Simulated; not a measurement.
# AlH₃F (doublet): HSE06, B2PLYP, RPA-PBE over a scan of the distance Al1–H4 along a hydrogen transfer, cc-pVDZ, part 2 of 3

Gaussian basis; cc-pVDZ, all electrons in the functionals, frozen cores in the correlation of double hybrids and RPA.

## (11) B2PLYP, 1.475 Å

Contents of in.yaml:

```yaml
crystal:
  periodic: [false, false, false]
  atoms:
    - {symbol: Al, position_ang: [-1.085586, 0.000000, 0.000000]}
    - {symbol: H, position_ang: [-1.878510, 1.373384, 0.000000]}
    - {symbol: H, position_ang: [-1.878510, -1.373384, 0.000000]}
    - {symbol: H, position_ang: [0.389414, 0.000000, 0.000000]}
    - {symbol: F, position_ang: [1.720414, 0.000000, 0.000000]}
basis:
  gaussian: {orbitals: cc-pVDZ}
magnetization: {spin_polarized: true, initial_magnetization: 1}
hamiltonian: {xc: {name: B2PLYP}}
correlation: {electrons: outside_noble_gas}
```

The run is started by

```
$ dft run in.yaml --threads 1 --pin off --events-out ev --progress --plain --max-ram 2393MiB
```

The program printed (excerpt; [...] marks lines left out):

```text
Functional definition: B2PLYP
  name "B2PLYP"
  cite "Grimme, J. Chem. Phys. 124, 034108 (2006) doi:10.1063/1.2148954"
  cite "Becke, Phys. Rev. A 38, 3098 (1988) doi:10.1103/PhysRevA.38.3098"
  cite "Lee, Yang & Parr, Phys. Rev. B 37, 785 (1988) doi:10.1103/PhysRevB.37.785"
[...]
435 factors; integrals over basis functions are off by at most 1.1e-3 eV
[...]
mean field -9351.39412065 eV, -343.6573953311 hartree, gradient 3.0e-6 eV, S^2 0.760315; 0 other end points of the search recorded, 0 dependent functions left out
6 core orbitals not correlated: weight in the atoms' cores, before any rotation towards them, 1.000 or more for the frozen orbitals, at most 0.000 for the correlated occupied ones
reference -9351.39425826 eV, -343.6574003882 hartree; 7, 6 occupied and 34, 35 virtual orbitals, 435 factors
second order -8.40223791 eV of doubles, -0.00000000 eV of singles
Total energy: -9353.66286249 eV, -343.7407700561 hartree
```

Run time: 1.8 s. Hardware: 1 thread of Arm Neoverse V1, shared host.

From the report: ⟨S²⟩ of the determinant 0.760 (pure doublet: 0.75).

## (12) B2PLYP, 1.586 Å

Contents of in.yaml:

```yaml
crystal:
  periodic: [false, false, false]
  atoms:
    - {symbol: Al, position_ang: [-1.087866, 0.000000, 0.000000]}
    - {symbol: H, position_ang: [-1.880790, 1.373384, 0.000000]}
    - {symbol: H, position_ang: [-1.880790, -1.373384, 0.000000]}
    - {symbol: H, position_ang: [0.497982, 0.000000, 0.000000]}
    - {symbol: F, position_ang: [1.718134, 0.000000, 0.000000]}
basis:
  gaussian: {orbitals: cc-pVDZ}
magnetization: {spin_polarized: true, initial_magnetization: 1}
hamiltonian: {xc: {name: B2PLYP}}
correlation: {electrons: outside_noble_gas}
```

The command is unchanged.

The program printed (excerpt; [...] marks lines left out):

```text
Functional definition: B2PLYP
  name "B2PLYP"
  cite "Grimme, J. Chem. Phys. 124, 034108 (2006) doi:10.1063/1.2148954"
  cite "Becke, Phys. Rev. A 38, 3098 (1988) doi:10.1103/PhysRevA.38.3098"
  cite "Lee, Yang & Parr, Phys. Rev. B 37, 785 (1988) doi:10.1103/PhysRevB.37.785"
[...]
435 factors; integrals over basis functions are off by at most 1.4e-3 eV
[...]
mean field -9351.73226089 eV, -343.6698217560 hartree, gradient 8.1e-7 eV, S^2 0.761229; 0 other end points of the search recorded, 0 dependent functions left out
6 core orbitals not correlated: weight in the atoms' cores, before any rotation towards them, 1.000 or more for the frozen orbitals, at most 0.000 for the correlated occupied ones
reference -9351.73239933 eV, -343.6698268435 hartree; 7, 6 occupied and 34, 35 virtual orbitals, 435 factors
second order -8.68755018 eV of doubles, -0.00000000 eV of singles
Total energy: -9354.07803788 eV, -343.7560274702 hartree
```

Wall time 1.8 s (1 thread of Arm Neoverse V1, shared host).

From the report: ⟨S²⟩ of the determinant 0.761 (pure doublet: 0.75).

## (13) B2PLYP, 1.632 Å

Contents of in.yaml:

```yaml
crystal:
  periodic: [false, false, false]
  atoms:
    - {symbol: Al, position_ang: [-1.088815, 0.000000, 0.000000]}
    - {symbol: H, position_ang: [-1.881739, 1.373384, 0.000000]}
    - {symbol: H, position_ang: [-1.881739, -1.373384, 0.000000]}
    - {symbol: H, position_ang: [0.543185, 0.000000, 0.000000]}
    - {symbol: F, position_ang: [1.717185, 0.000000, 0.000000]}
basis:
  gaussian: {orbitals: cc-pVDZ}
magnetization: {spin_polarized: true, initial_magnetization: 1}
hamiltonian: {xc: {name: B2PLYP}}
correlation: {electrons: outside_noble_gas}
```

The command is unchanged.

The program printed (excerpt; [...] marks lines left out):

```text
Functional definition: B2PLYP
  name "B2PLYP"
  cite "Grimme, J. Chem. Phys. 124, 034108 (2006) doi:10.1063/1.2148954"
  cite "Becke, Phys. Rev. A 38, 3098 (1988) doi:10.1103/PhysRevA.38.3098"
  cite "Lee, Yang & Parr, Phys. Rev. B 37, 785 (1988) doi:10.1103/PhysRevB.37.785"
[...]
435 factors; integrals over basis functions are off by at most 1.6e-3 eV
[...]
mean field -9351.87214885 eV, -343.6749625436 hartree, gradient 2.8e-6 eV, S^2 0.760489; 0 other end points of the search recorded, 0 dependent functions left out
6 core orbitals not correlated: weight in the atoms' cores, before any rotation towards them, 1.000 or more for the frozen orbitals, at most 0.000 for the correlated occupied ones
reference -9351.87228786 eV, -343.6749676523 hartree; 7, 6 occupied and 34, 35 virtual orbitals, 435 factors
second order -8.76826005 eV of doubles, -0.00000000 eV of singles
Total energy: -9354.23971808 eV, -343.7619691080 hartree
```

It took 1.9 s on 1 thread of Arm Neoverse V1, shared host.

From the report: ⟨S²⟩ of the determinant 0.760 (pure doublet: 0.75).

From 1.586 Å: -0.162 eV.

## (14) B2PLYP, 1.677 Å

Contents of in.yaml:

```yaml
crystal:
  periodic: [false, false, false]
  atoms:
    - {symbol: Al, position_ang: [-1.089741, 0.000000, 0.000000]}
    - {symbol: H, position_ang: [-1.882664, 1.373384, 0.000000]}
    - {symbol: H, position_ang: [-1.882664, -1.373384, 0.000000]}
    - {symbol: H, position_ang: [0.587259, 0.000000, 0.000000]}
    - {symbol: F, position_ang: [1.716259, 0.000000, 0.000000]}
basis:
  gaussian: {orbitals: cc-pVDZ}
magnetization: {spin_polarized: true, initial_magnetization: 1}
hamiltonian: {xc: {name: B2PLYP}}
correlation: {electrons: outside_noble_gas}
```

Same command.

The program printed (excerpt; [...] marks lines left out):

```text
Functional definition: B2PLYP
  name "B2PLYP"
  cite "Grimme, J. Chem. Phys. 124, 034108 (2006) doi:10.1063/1.2148954"
  cite "Becke, Phys. Rev. A 38, 3098 (1988) doi:10.1103/PhysRevA.38.3098"
  cite "Lee, Yang & Parr, Phys. Rev. B 37, 785 (1988) doi:10.1103/PhysRevB.37.785"
[...]
436 factors; integrals over basis functions are off by at most 1.8e-3 eV
[...]
mean field -9352.01420108 eV, -343.6801828667 hartree, gradient 2.2e-6 eV, S^2 0.759223; 0 other end points of the search recorded, 0 dependent functions left out
6 core orbitals not correlated: weight in the atoms' cores, before any rotation towards them, 1.000 or more for the frozen orbitals, at most 0.000 for the correlated occupied ones
reference -9352.01434081 eV, -343.6801880017 hartree; 7, 6 occupied and 34, 35 virtual orbitals, 436 factors
second order -8.81294963 eV of doubles, -0.00000000 eV of singles
Total energy: -9354.39383721 eV, -343.7676328816 hartree
```

It took 1.8 s on 1 thread of Arm Neoverse V1, shared host.

From the report: ⟨S²⟩ of the determinant 0.759 (pure doublet: 0.75).

From 1.586 Å: -0.316 eV.

## (15) B2PLYP, 1.723 Å

Contents of in.yaml:

```yaml
crystal:
  periodic: [false, false, false]
  atoms:
    - {symbol: Al, position_ang: [-1.090687, 0.000000, 0.000000]}
    - {symbol: H, position_ang: [-1.883611, 1.373384, 0.000000]}
    - {symbol: H, position_ang: [-1.883611, -1.373384, 0.000000]}
    - {symbol: H, position_ang: [0.632313, 0.000000, 0.000000]}
    - {symbol: F, position_ang: [1.715313, 0.000000, 0.000000]}
basis:
  gaussian: {orbitals: cc-pVDZ}
magnetization: {spin_polarized: true, initial_magnetization: 1}
hamiltonian: {xc: {name: B2PLYP}}
correlation: {electrons: outside_noble_gas}
```

The command is unchanged.

The program printed (excerpt; [...] marks lines left out):

```text
Functional definition: B2PLYP
  name "B2PLYP"
  cite "Grimme, J. Chem. Phys. 124, 034108 (2006) doi:10.1063/1.2148954"
  cite "Becke, Phys. Rev. A 38, 3098 (1988) doi:10.1103/PhysRevA.38.3098"
  cite "Lee, Yang & Parr, Phys. Rev. B 37, 785 (1988) doi:10.1103/PhysRevB.37.785"
[...]
437 factors; integrals over basis functions are off by at most 1.9e-3 eV
[...]
mean field -9352.16205919 eV, -343.6856165522 hartree, gradient 6.4e-6 eV, S^2 0.757700; 0 other end points of the search recorded, 0 dependent functions left out
6 core orbitals not correlated: weight in the atoms' cores, before any rotation towards them, 1.000 or more for the frozen orbitals, at most 0.000 for the correlated occupied ones
reference -9352.16219976 eV, -343.6856217179 hartree; 7, 6 occupied and 34, 35 virtual orbitals, 437 factors
second order -8.82113186 eV of doubles, -0.00000000 eV of singles
Total energy: -9354.54390536 eV, -343.7731477843 hartree
```

Wall time 1.8 s (1 thread of Arm Neoverse V1, shared host).

From the report: ⟨S²⟩ of the determinant 0.758 (pure doublet: 0.75).

From 1.586 Å: -0.466 eV.

## (16) B2PLYP, 1.769 Å

Contents of in.yaml:

```yaml
crystal:
  periodic: [false, false, false]
  atoms:
    - {symbol: Al, position_ang: [-1.091633, 0.000000, 0.000000]}
    - {symbol: H, position_ang: [-1.884557, 1.373384, 0.000000]}
    - {symbol: H, position_ang: [-1.884557, -1.373384, 0.000000]}
    - {symbol: H, position_ang: [0.677367, 0.000000, 0.000000]}
    - {symbol: F, position_ang: [1.714367, 0.000000, 0.000000]}
basis:
  gaussian: {orbitals: cc-pVDZ}
magnetization: {spin_polarized: true, initial_magnetization: 1}
hamiltonian: {xc: {name: B2PLYP}}
correlation: {electrons: outside_noble_gas}
```

Launched as before.

The program printed (excerpt; [...] marks lines left out):

```text
Functional definition: B2PLYP
  name "B2PLYP"
  cite "Grimme, J. Chem. Phys. 124, 034108 (2006) doi:10.1063/1.2148954"
  cite "Becke, Phys. Rev. A 38, 3098 (1988) doi:10.1103/PhysRevA.38.3098"
  cite "Lee, Yang & Parr, Phys. Rev. B 37, 785 (1988) doi:10.1103/PhysRevB.37.785"
[...]
437 factors; integrals over basis functions are off by at most 1.9e-3 eV
[...]
mean field -9352.30275132 eV, -343.6907868925 hartree, gradient 6.6e-6 eV, S^2 0.756279; 0 other end points of the search recorded, 0 dependent functions left out
6 core orbitals not correlated: weight in the atoms' cores, before any rotation towards them, 1.000 or more for the frozen orbitals, at most 0.000 for the correlated occupied ones
reference -9352.30289274 eV, -343.6907920896 hartree; 7, 6 occupied and 34, 35 virtual orbitals, 437 factors
second order -8.79432422 eV of doubles, -0.00000000 eV of singles
Total energy: -9354.67736028 eV, -343.7780521622 hartree
```

It took 1.7 s on 1 thread of Arm Neoverse V1, shared host.

From the report: ⟨S²⟩ of the determinant 0.756 (pure doublet: 0.75).

From 1.586 Å: -0.599 eV.

## (17) B2PLYP, 1.815 Å

Contents of in.yaml:

```yaml
crystal:
  periodic: [false, false, false]
  atoms:
    - {symbol: Al, position_ang: [-1.092579, 0.000000, 0.000000]}
    - {symbol: H, position_ang: [-1.885503, 1.373384, 0.000000]}
    - {symbol: H, position_ang: [-1.885503, -1.373384, 0.000000]}
    - {symbol: H, position_ang: [0.722421, 0.000000, 0.000000]}
    - {symbol: F, position_ang: [1.713421, 0.000000, 0.000000]}
basis:
  gaussian: {orbitals: cc-pVDZ}
magnetization: {spin_polarized: true, initial_magnetization: 1}
hamiltonian: {xc: {name: B2PLYP}}
correlation: {electrons: outside_noble_gas}
```

Same command.

The program printed (excerpt; [...] marks lines left out):

```text
Functional definition: B2PLYP
  name "B2PLYP"
  cite "Grimme, J. Chem. Phys. 124, 034108 (2006) doi:10.1063/1.2148954"
  cite "Becke, Phys. Rev. A 38, 3098 (1988) doi:10.1103/PhysRevA.38.3098"
  cite "Lee, Yang & Parr, Phys. Rev. B 37, 785 (1988) doi:10.1103/PhysRevB.37.785"
[...]
437 factors; integrals over basis functions are off by at most 1.8e-3 eV
[...]
mean field -9352.41914530 eV, -343.6950642925 hartree, gradient 6.8e-6 eV, S^2 0.755152; 0 other end points of the search recorded, 0 dependent functions left out
6 core orbitals not correlated: weight in the atoms' cores, before any rotation towards them, 1.000 or more for the frozen orbitals, at most 0.000 for the correlated occupied ones
reference -9352.41928751 eV, -343.6950695185 hartree; 7, 6 occupied and 34, 35 virtual orbitals, 437 factors
second order -8.73933257 eV of doubles, -0.00000000 eV of singles
Total energy: -9354.77890730 eV, -343.7817839466 hartree
```

Wall time 1.7 s (1 thread of Arm Neoverse V1, shared host).

From the report: ⟨S²⟩ of the determinant 0.755 (pure doublet: 0.75).

From 1.586 Å: -0.701 eV.

## (18) B2PLYP, 1.860 Å

Contents of in.yaml:

```yaml
crystal:
  periodic: [false, false, false]
  atoms:
    - {symbol: Al, position_ang: [-1.093505, 0.000000, 0.000000]}
    - {symbol: H, position_ang: [-1.886428, 1.373384, 0.000000]}
    - {symbol: H, position_ang: [-1.886428, -1.373384, 0.000000]}
    - {symbol: H, position_ang: [0.766495, 0.000000, 0.000000]}
    - {symbol: F, position_ang: [1.712495, 0.000000, 0.000000]}
basis:
  gaussian: {orbitals: cc-pVDZ}
magnetization: {spin_polarized: true, initial_magnetization: 1}
hamiltonian: {xc: {name: B2PLYP}}
correlation: {electrons: outside_noble_gas}
```

Same command.

The program printed (excerpt; [...] marks lines left out):

```text
Functional definition: B2PLYP
  name "B2PLYP"
  cite "Grimme, J. Chem. Phys. 124, 034108 (2006) doi:10.1063/1.2148954"
  cite "Becke, Phys. Rev. A 38, 3098 (1988) doi:10.1103/PhysRevA.38.3098"
  cite "Lee, Yang & Parr, Phys. Rev. B 37, 785 (1988) doi:10.1103/PhysRevB.37.785"
[...]
437 factors; integrals over basis functions are off by at most 1.6e-3 eV
[...]
mean field -9352.48542255 eV, -343.6974999364 hartree, gradient 2.8e-6 eV, S^2 0.754373; 0 other end points of the search recorded, 0 dependent functions left out
6 core orbitals not correlated: weight in the atoms' cores, before any rotation towards them, 1.000 or more for the frozen orbitals, at most 0.000 for the correlated occupied ones
reference -9352.48556541 eV, -343.6975051865 hartree; 7, 6 occupied and 34, 35 virtual orbitals, 437 factors
second order -8.66588316 eV of doubles, -0.00000000 eV of singles
Total energy: -9354.82535387 eV, -343.7834908262 hartree
```

Wall time 1.8 s (1 thread of Arm Neoverse V1, shared host).

From the report: ⟨S²⟩ of the determinant 0.754 (pure doublet: 0.75).

From 1.586 Å: -0.747 eV.

## (19) B2PLYP, 1.906 Å

Contents of in.yaml:

```yaml
crystal:
  periodic: [false, false, false]
  atoms:
    - {symbol: Al, position_ang: [-1.094451, 0.000000, 0.000000]}
    - {symbol: H, position_ang: [-1.887375, 1.373384, 0.000000]}
    - {symbol: H, position_ang: [-1.887375, -1.373384, 0.000000]}
    - {symbol: H, position_ang: [0.811549, 0.000000, 0.000000]}
    - {symbol: F, position_ang: [1.711549, 0.000000, 0.000000]}
basis:
  gaussian: {orbitals: cc-pVDZ}
magnetization: {spin_polarized: true, initial_magnetization: 1}
hamiltonian: {xc: {name: B2PLYP}}
correlation: {electrons: outside_noble_gas}
```

Same command.

The program printed (excerpt; [...] marks lines left out):

```text
Functional definition: B2PLYP
  name "B2PLYP"
  cite "Grimme, J. Chem. Phys. 124, 034108 (2006) doi:10.1063/1.2148954"
  cite "Becke, Phys. Rev. A 38, 3098 (1988) doi:10.1103/PhysRevA.38.3098"
  cite "Lee, Yang & Parr, Phys. Rev. B 37, 785 (1988) doi:10.1103/PhysRevB.37.785"
[...]
437 factors; integrals over basis functions are off by at most 1.3e-3 eV
[...]
mean field -9352.47067844 eV, -343.6969581004 hartree, gradient 3.3e-6 eV, S^2 0.753853; 0 other end points of the search recorded, 0 dependent functions left out
6 core orbitals not correlated: weight in the atoms' cores, before any rotation towards them, 1.000 or more for the frozen orbitals, at most 0.000 for the correlated occupied ones
reference -9352.47082184 eV, -343.6969633701 hartree; 7, 6 occupied and 34, 35 virtual orbitals, 437 factors
second order -8.57770104 eV of doubles, -0.00000000 eV of singles
Total energy: -9354.78680112 eV, -343.7820740389 hartree
```

Wall time 2 s (1 thread of Arm Neoverse V1, shared host).

From the report: ⟨S²⟩ of the determinant 0.754 (pure doublet: 0.75).

From 1.586 Å: -0.709 eV.

(Continued in part 3 of 3.)
